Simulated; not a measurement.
According to the unnamed program at the PBEsol level (PAW), ZnSiP₂ in the chalcopyrite structure (I-42d) relaxes to a = 5.353 Å, c = 10.446 Å. Zn has 4 nearest neighbours from 2.35 Å (tetrahedral); Si has 4 nearest neighbours from 2.25 Å (tetrahedral); P has 4 nearest neighbours from 2.25 Å (tetrahedral). Against the elements it lies at -0.32 eV/atom, with no fitted shifts.

It is gapped at this level: 1.16 eV (direct). The valence maximum lies at Γ and the conduction minimum at Γ. The screened hybrid HSE06 puts the gap at 1.95 eV. The electron mass is 0.25, 0.25, 1.4 mₑ (principal values). The hole mass is 0.16, 0.37, 0.37 mₑ (principal values).

The bulk modulus is 92.5 GPa.

Measured, for comparison: gap (eV) 2.10 [single crystal, optical; temperature not stated; as given in Aaron D. Martinez, Emily L. Warren, Prashun Gorai et al., Energy & Environmental Science (2015), arXiv:1506.05371] against 1.16; HSE06 1.95; a (Å) 5.399 [room temperature; 293 K; as given in Aaron D. Martinez, Emily L. Warren, Prashun Gorai et al., Energy & Environmental Science (2015), arXiv:1506.05371] against 5.353; c (Å) 10.450 [room temperature; 293 K; as given in Aaron D. Martinez, Emily L. Warren, Prashun Gorai et al., Energy & Environmental Science (2015), arXiv:1506.05371] against 10.446. The calculation is for a static lattice.

The cell was relaxed with PBEsol under the symmetry of its start. The references are the lowest solids computed at this level, not always the standard phases.

Potentials: the later of the program's two PAW sets.
